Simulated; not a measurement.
# NaO+ (triplet): one geometry, many settings at distance O1–Na2 = 3.122 Å

What do other methods and options give for NaO+ (triplet) at this geometry, and how long do they take?

Method: the settings change from run to run; program: unnamed code, Gaussian basis.

79 further runs of the same task are left out: 65 for a known fault of the program, 11 that didn't finish, 3 set aside as unsound or not needed. Runs told in other sessions of the task aren't counted.

**1. What is computed**

The geometry derives from a PBE0/def2-TZVP stationary point (not a proven minimum). One bond is set to the value named and the two fragments are kept rigid.

2 atoms, charge 1, spin multiplicity 3.

Atoms are counted from 1 here; the program's logs count them from 0.

No contacts short enough for the rule that draws bonds.

As a file:

| atom | x (Å) | y (Å) | z (Å) |
| --- | --- | --- | --- |
| O1 | 0.0000 | 0.0000 | 0.0000 |
| Na2 | 0.0000 | 0.0000 | 3.1220 |

**2. CASSCF(6,4)/cc-pVDZ**

in.yaml

```yaml
crystal:
  periodic: [false, false, false]
  atoms:
    - {symbol: O, position_ang: [0.000000, 0.000000, 0.000000]}
    - {symbol: Na, position_ang: [0.000000, 0.000000, 3.122000]}
basis:
  gaussian: {orbitals: cc-pVDZ}
total_charge: 1
magnetization: {spin_polarized: false, initial_magnetization: 2}
correlation: {active_space: {window: {electrons: 6, orbitals: 4}}}
scf: {lower_state_search: off}
```

On the command line:

```sh
> dft run in.yaml --threads 1 --pin off --events-out ev --progress --plain --max-ram 2393MiB
```

The program printed:

```text
Functional definition: HF
  name "HF"
  cite "Fock, Z. Phys. 61, 126 (1930) doi:10.1007/BF01340294"
  parent pbe
  exchange = exact_x
  correlation = 0
these checks for a lower state are left out or cut short: stability, starts, cluster_reference, orbital_swaps, neighbouring_geometries, increment
294 factors; integrals over basis functions are off by at most 8.0e-4 eV
mean field evaluation 1: about -6433.4116 eV, gradient 2.3e1 eV
mean field evaluation 2: about -6433.4120 eV, gradient 2.3e1 eV
mean field evaluation 4: about -6434.5984 eV, gradient 1.5e0 eV
mean field evaluation 8: about -6434.6105 eV, gradient 3.6e-4 eV
mean field -6434.61046948 eV, -236.4675732178 hartree, gradient 1.5e-6 eV, S^2 2.000000; 0 other end points of the search recorded, 0 dependent functions left out
reference -6434.61046948 eV, -236.4675732178 hartree; 10, 8 occupied and 22, 24 virtual orbitals, 294 factors
state -6434.61046948 eV, -236.4675732178 hartree
Total energy: -6434.61046948 eV, -236.4675732178 hartree
Checks for a lower state left out: stability, starts, cluster_reference, orbital_swaps, neighbouring_geometries, increment
```

It took 0.18 s on 1 thread of Intel Xeon at 2.60GHz, shared host.

From the report: 16 determinants; active occupations 2.00, 2.00, 1.00, 1.00. With so small a space the active step adds no correlation: the energy is the mean field's.

**3. CASCI(2,4)/cc-pVDZ**

in.yaml

```yaml
crystal:
  periodic: [false, false, false]
  atoms:
    - {symbol: O, position_ang: [0.000000, 0.000000, 0.000000]}
    - {symbol: Na, position_ang: [0.000000, 0.000000, 3.122000]}
basis:
  gaussian: {orbitals: cc-pVDZ, fitting: {mean_field: def2-universal-jkfit}}
total_charge: 1
magnetization: {spin_polarized: false, initial_magnetization: 2}
correlation: {active_space: {window: {electrons: 2, orbitals: 4}, fixed_orbitals: true}}
accuracy: high
output: {forces: true}
```

Launched as before.

The program printed:

```text
Functional definition: HF
  name "HF"
  cite "Fock, Z. Phys. 61, 126 (1930) doi:10.1007/BF01340294"
  parent pbe
  exchange = exact_x
  correlation = 0
189 factors; integrals over basis functions are off by at most 2.0e-1 eV
mean field evaluation 1: about -6433.4107 eV, gradient 2.3e1 eV
mean field evaluation 2: about -6434.4054 eV, gradient 7.7e0 eV
mean field evaluation 4: about -6434.6057 eV, gradient 5.8e-1 eV
mean field evaluation 8: about -6434.2397 eV, gradient 6.1e0 eV
mean field evaluation 16: about -6434.4854 eV, gradient 2.0e0 eV
mean field -6434.61025499 eV, -236.4675653353 hartree, gradient 3.1e-9 eV, S^2 2.000000; 7 other end points of the search recorded, 0 dependent functions left out
reference -6434.61025499 eV, -236.4675653353 hartree; 10, 8 occupied and 22, 24 virtual orbitals, 189 factors
state -6434.61025499 eV, -236.4675653353 hartree
the calculation of the forces begins
WARN: the results are in doubt because the space or a class takes a part of the degenerate orbitals at -2.8688 eV
Total energy: -6434.61025499 eV, -236.4675653353 hartree
Atom 0 at     0.000000     0.000000     0.000000 Å, force    -0.000000    -0.000000     0.167866 eV/Å
Atom 1 at     0.000000     0.000000     3.122000 Å, force     0.000000     0.000000    -0.167866 eV/Å
Dipole moment:    -0.000000     0.000000     1.239011 e Å
In doubt: the space or a class takes a part of the degenerate orbitals at -2.8688 eV
```

Wall time 0.3 s (1 thread of Intel Xeon at 2.60GHz, shared host).

From the report: 4 determinants; active occupations 1.00, 1.00, 0.00, 0.00. With so small a space the active step adds no correlation: the energy is the mean field's. Mind the lines of doubt at the end of the log.

**4. CCSD on UHF/cc-pVDZ**

in.yaml

```yaml
crystal:
  periodic: [false, false, false]
  atoms:
    - {symbol: O, position_ang: [0.000000, 0.000000, 0.000000]}
    - {symbol: Na, position_ang: [0.000000, 0.000000, 3.122000]}
basis:
  gaussian: {orbitals: cc-pVDZ, fitting: {mean_field: def2-universal-jkfit}}
total_charge: 1
magnetization: {spin_polarized: true, initial_magnetization: 2}
correlation: {method: ccsd, electrons: outside_noble_gas}
accuracy: high
scf: {lower_state_search: full}
output: {forces: true}
```

Same command.

The program printed:

```text
Functional definition: HF
  name "HF"
  cite "Fock, Z. Phys. 61, 126 (1930) doi:10.1007/BF01340294"
  parent pbe
  exchange = exact_x
  correlation = 0
189 factors; integrals over basis functions are off by at most 2.0e-1 eV
mean field evaluation 1: about -6433.2694 eV, gradient 2.0e1 eV
mean field evaluation 2: about -6434.6534 eV, gradient 5.2e0 eV
mean field evaluation 4: about -6434.7529 eV, gradient 1.1e-1 eV
mean field evaluation 8: about -6434.6534 eV, gradient 5.2e0 eV
mean field evaluation 16: about -6434.5366 eV, gradient 8.3e-1 eV
mean field evaluation 32: about -6434.4491 eV, gradient 4.0e0 eV
mean field evaluation 64: about -6434.5183 eV, gradient 5.2e-3 eV
mean field -6434.75301993 eV, -236.4728118502 hartree, gradient 6.7e-9 eV, S^2 2.007479; 9 other end points of the search recorded, 0 dependent functions left out
determinant -6434.75301993 eV, -236.4728118502 hartree, with singles and doubles -6437.97080679 eV, -236.5910633361 hartree
determinant -6434.51828235 eV, -236.4641854030 hartree, with singles and doubles -6437.71632013 eV, -236.5817111239 hartree
determinant -6434.75301993 eV, -236.4728118502 hartree, with singles and doubles -6437.99632447 eV, -236.5920010938 hartree
determinant -6434.51828235 eV, -236.4641854030 hartree, with singles and doubles -6437.73828055 eV, -236.5825181546 hartree
6 core orbitals not correlated: weight in the atoms' cores, before any rotation towards them, 1.000 or more for the frozen orbitals, at most 0.000 for the correlated occupied ones
reference -6434.75301993 eV, -236.4728118502 hartree; 4, 2 occupied and 22, 24 virtual orbitals, 189 factors
second order -2.82192969 eV of doubles, -0.00000000 eV of singles
cycle   1  -3.24330453 eV  change    1.4e-8 eV  update   2.7e-6
cycle   2  -3.24330409 eV  change    4.4e-7 eV  update   1.6e-6
cycle   3  -3.24330366 eV  change    4.3e-7 eV  update   9.3e-7
cycle   4  -3.24330351 eV  change    1.5e-7 eV  update   2.1e-7
cycle   5  -3.24330346 eV  change    4.5e-8 eV  update   8.8e-8
cycle   6  -3.24330348 eV  change   -1.9e-8 eV  update   2.5e-8
cycle   7  -3.24330348 eV  change   -1.1e-9 eV  update   1.1e-8
cycle   8  -3.24330338 eV  change    1.0e-7 eV  update   1.7e-8
cycle   9  -3.24330337 eV  change    5.9e-9 eV  update   4.7e-9
cycle  10  -3.24330337 eV  change   4.1e-11 eV  update   2.0e-9
cycle  11  -3.24330338 eV  change   -1.1e-9 eV  update   1.2e-9
cycle  12  -3.24330338 eV  change  -5.1e-10 eV  update  6.1e-10
the calculation of the forces begins
Total energy: -6437.99632331 eV, -236.5920010509 hartree
Atom 0 at     0.000000     0.000000     0.000000 Å, force    -0.000000    -0.000000     0.204992 eV/Å
Atom 1 at     0.000000     0.000000     3.122000 Å, force     0.000000     0.000000    -0.204992 eV/Å
Dipole moment:    -0.000000     0.000000     1.215357 e Å
```

Wall time 1.1 s (1 thread of Intel Xeon at 2.60GHz, shared host).

From the report: ⟨S²⟩ of the determinant 2.007 (pure triplet: 2.00); correlation -3.2433 eV; T1 0.008; largest double amplitude 0.05.

**5. MRCISD+Q(2,5)/cc-pVDZ**

in.yaml

```yaml
crystal:
  periodic: [false, false, false]
  atoms:
    - {symbol: O, position_ang: [0.000000, 0.000000, 0.000000]}
    - {symbol: Na, position_ang: [0.000000, 0.000000, 3.122000]}
basis:
  gaussian: {orbitals: cc-pVDZ, point_charges: [{charge: 0.50, position_ang: [3.004, -0.179, 0.804]}]}
total_charge: 1
magnetization: {spin_polarized: false, initial_magnetization: 2}
correlation: {method: fic_mrcisd_q, electrons: outside_noble_gas, active_space: {window: {electrons: 2, orbitals: 5}}}
accuracy: high
```

The command is unchanged.

The program printed:

```text
Functional definition: HF
  name "HF"
  cite "Fock, Z. Phys. 61, 126 (1930) doi:10.1007/BF01340294"
  parent pbe
  exchange = exact_x
  correlation = 0
565 factors; integrals over basis functions are off by at most 3.2e-9 eV
mean field evaluation 1: about -6431.4767 eV, gradient 2.4e1 eV
mean field evaluation 2: about -6431.5485 eV, gradient 2.3e1 eV
mean field evaluation 4: about -6432.6829 eV, gradient 1.5e0 eV
mean field evaluation 8: about -6432.7061 eV, gradient 1.6e-1 eV
mean field evaluation 16: about -6432.7108 eV, gradient 7.4e-9 eV
mean field evaluation 32: about -6432.5799 eV, gradient 2.1e0 eV
mean field evaluation 64: about -6432.4869 eV, gradient 3.0e-1 eV
mean field evaluation 96: about -6432.5582 eV, gradient 5.4e-2 eV
mean field -6432.71080363 eV, -236.3977617854 hartree, gradient 1.9e-8 eV, S^2 2.000000; 10 other end points of the search recorded, 0 dependent functions left out
reference -6432.71080363 eV, -236.3977617854 hartree; 10, 8 occupied and 22, 24 virtual orbitals, 565 factors
state -6432.82268703 eV, -236.4018734246 hartree
contracted CI cycle   1: correlation 0.00000000 eV, 0.0000000000 hartree, residual 1.95e1 eV
contracted CI cycle   2: correlation -3.16032280 eV, -0.1161397206 hartree, residual 2.06e0 eV
contracted CI cycle   3: correlation -3.21192105 eV, -0.1180359216 hartree, residual 5.26e-1 eV
contracted CI cycle   4: correlation -3.21594650 eV, -0.1181838539 hartree, residual 1.59e-1 eV
contracted CI cycle   5: correlation -3.21637053 eV, -0.1181994367 hartree, residual 4.92e-2 eV
contracted CI cycle   6: correlation -3.21640668 eV, -0.1182007654 hartree, residual 1.73e-2 eV
contracted CI cycle   7: correlation -3.21641134 eV, -0.1182009366 hartree, residual 6.65e-3 eV
contracted CI cycle   8: correlation -3.21641201 eV, -0.1182009612 hartree, residual 2.35e-3 eV
contracted CI cycle   9: correlation -3.21641219 eV, -0.1182009680 hartree, residual 2.12e-3 eV
contracted CI cycle  10: correlation -3.21641237 eV, -0.1182009744 hartree, residual 1.97e-3 eV
contracted CI cycle  11: correlation -3.21641248 eV, -0.1182009783 hartree, residual 1.37e-3 eV
contracted CI cycle  12: correlation -3.21641252 eV, -0.1182009799 hartree, residual 6.94e-4 eV
contracted CI cycle  13: correlation -3.21641252 eV, -0.1182009801 hartree, residual 2.18e-4 eV
contracted CI cycle  14: correlation -3.21641253 eV, -0.1182009802 hartree, residual 6.76e-5 eV
contracted CI cycle  15: correlation -3.21641253 eV, -0.1182009802 hartree, residual 1.86e-5 eV
contracted CI cycle  16: correlation -3.21641253 eV, -0.1182009802 hartree, residual 6.89e-6 eV
contracted CI cycle  17: correlation -3.21641253 eV, -0.1182009802 hartree, residual 2.29e-6 eV
state -6432.82268703 eV, -236.4018734246 hartree; corrected -6436.14389601 eV, -236.5239256035 hartree
WARN: 1 active orbitals are nearly empty or full. The corrections depend on them more than the energy does, and are more stable in an active space without them
Total energy: -6436.14389601 eV, -236.5239256035 hartree
```

Wall time 1.8 s (1 thread of Intel Xeon at 2.60GHz, shared host).

From the report: 25 determinants; active occupations 1.00, 1.00, 0.00, 0.00, 0.00. The report marks this result as in doubt.

**6. CCSD(T)/aug-cc-pVDZ**

in.yaml

```yaml
crystal:
  periodic: [false, false, false]
  atoms:
    - {symbol: O, position_ang: [0.000000, 0.000000, 0.000000]}
    - {symbol: Na, position_ang: [0.000000, 0.000000, 3.122000]}
basis:
  gaussian: {orbitals: aug-cc-pVDZ}
total_charge: 1
magnetization: {spin_polarized: true, initial_magnetization: 2}
hamiltonian: {xc: {name: r2SCAN}}
correlation: {method: ccsd_t, electrons: all}
output: {forces: true}
```

Same command.

The program printed:

```text
Functional definition: r2SCAN
  name "r2SCAN"
  cite "Furness, Kaplan, Ning, Perdew & Sun, J. Phys. Chem. Lett. 11, 8208 (2020) doi:10.1021/acs.jpclett.0c02405"
  cite "Furness, Kaplan, Ning, Perdew & Sun, J. Phys. Chem. Lett. 11, 9248 (2020) doi:10.1021/acs.jpclett.0c03077"
  parent r2scan
  parameter k0 = 0.174
  parameter k1 = 0.065
  parameter a1 = 4.9479
  exchange = r2scan_x(k0 = k0, k1 = k1, a1 = a1)
  correlation = r2scan_c
472 factors; integrals over basis functions are off by at most 1.8e-4 eV
mean field evaluation 1: about -6446.6264 eV, gradient 3.5e1 eV
mean field evaluation 2: about -6446.6260 eV, gradient 3.5e1 eV
mean field evaluation 4: about -6451.8275 eV, gradient 3.7e0 eV
mean field evaluation 8: about -6451.8958 eV, gradient 4.5e-2 eV
mean field evaluation 16: about -6451.8959 eV, gradient 1.4e-6 eV
mean field evaluation 32: about -6451.8775 eV, gradient 1.8e0 eV
mean field -6451.89585058 eV, -237.1027992566 hartree, gradient 1.4e-6 eV, S^2 2.006288; 4 other end points of the search recorded, 0 dependent functions left out
reference -6434.73827586 eV, -236.4722700154 hartree; 10, 8 occupied and 40, 42 virtual orbitals, 472 factors
second order -3.14854013 eV of doubles, -0.05548958 eV of singles
cycle   1  -3.51206441 eV  change   -3.1e-1 eV  update   3.3e-2
cycle   2  -3.59458590 eV  change   -8.3e-2 eV  update   1.1e-2
cycle   3  -3.61542886 eV  change   -2.1e-2 eV  update   5.1e-3
cycle   4  -3.61717030 eV  change   -1.7e-3 eV  update   2.4e-3
cycle   5  -3.61699441 eV  change    1.8e-4 eV  update   1.2e-3
cycle   6  -3.61742977 eV  change   -4.4e-4 eV  update   5.2e-4
cycle   7  -3.61760435 eV  change   -1.7e-4 eV  update   2.1e-4
cycle   8  -3.61760005 eV  change    4.3e-6 eV  update   1.0e-4
cycle   9  -3.61758158 eV  change    1.8e-5 eV  update   4.3e-5
cycle  10  -3.61757473 eV  change    6.8e-6 eV  update   2.0e-5
cycle  11  -3.61757515 eV  change   -4.3e-7 eV  update   8.6e-6
cycle  12  -3.61757858 eV  change   -3.4e-6 eV  update   3.3e-6
cycle  13  -3.61757986 eV  change   -1.3e-6 eV  update   1.3e-6
cycle  14  -3.61758050 eV  change   -6.4e-7 eV  update   5.3e-7
cycle  15  -3.61758060 eV  change   -1.0e-7 eV  update   2.3e-7
cycle  16  -3.61758062 eV  change   -2.4e-8 eV  update   1.2e-7
cycle  17  -3.61758067 eV  change   -4.3e-8 eV  update   6.0e-8
perturbative correction -0.05563287 eV, -0.0020444703 hartree
the calculation of the forces begins
Total energy: -6438.41148939 eV, -236.6072581231 hartree
Atom 0 at     0.000000     0.000000     0.000000 Å, force     0.000000    -0.000000     0.176266 eV/Å
Atom 1 at     0.000000     0.000000     3.122000 Å, force     0.000000    -0.000000    -0.176266 eV/Å
Dipole moment:    -0.000000     0.000000     1.217252 e Å
```

It took 18 s on 1 thread of Intel Xeon at 2.60GHz, shared host; peak memory 0.26 GiB.

From the report: ⟨S²⟩ of the determinant 2.006 (pure triplet: 2.00); correlation -3.6732 eV; T1 0.005; largest double amplitude 0.04. The orbitals are Kohn-Sham ones, so correlation energy and T1 don't compare with those on Hartree-Fock orbitals.

**7. All runs side by side**

Where basis and cores are those of an earlier FCI/cc-pVDZ run (-6438.0256 eV), and the records show the same count of frozen orbitals and kind of state, the miss against it is given; a blank cell means that this couldn't be shown. † marks a result that the program doubts.

```
                                          level         correlated  functions  energy (eV)  from FCI (meV)    time
                            CASSCF(6,4)/cc-pVDZ                            32   -6434.6105          3415.1  0.18 s
                           CASCI(2,4)/cc-pVDZ †                            32   -6434.6103          3415.3   0.3 s
                            CCSD on UHF/cc-pVDZ  outside noble gas         32   -6437.9963            29.2   1.1 s
MRCISD+Q(2,5)/cc-pVDZ (beside a point charge) †  outside noble gas         32   -6436.1439                   1.8 s
       CCSD(T)/aug-cc-pVDZ (on r2SCAN orbitals)                all         50   -6438.4115                    18 s
```

**8. Outcome**

| quantity | value |
| --- | --- |
| runs | 5 |
| quickest | CASSCF(6,4)/cc-pVDZ, 0.18 s |
| slowest | CCSD(T)/aug-cc-pVDZ (on r2SCAN orbitals), 18 s |

In words: Total energies in different bases, with other cores or another treatment of relativity can't be set against each other. CCSD(T)/aug-cc-pVDZ (on r2SCAN orbitals) took 100 times as long as CASSCF(6,4)/cc-pVDZ; the jobs differ in more than the method. Hartree-Fock, CASSCF and CASCI lack dynamic correlation by design.
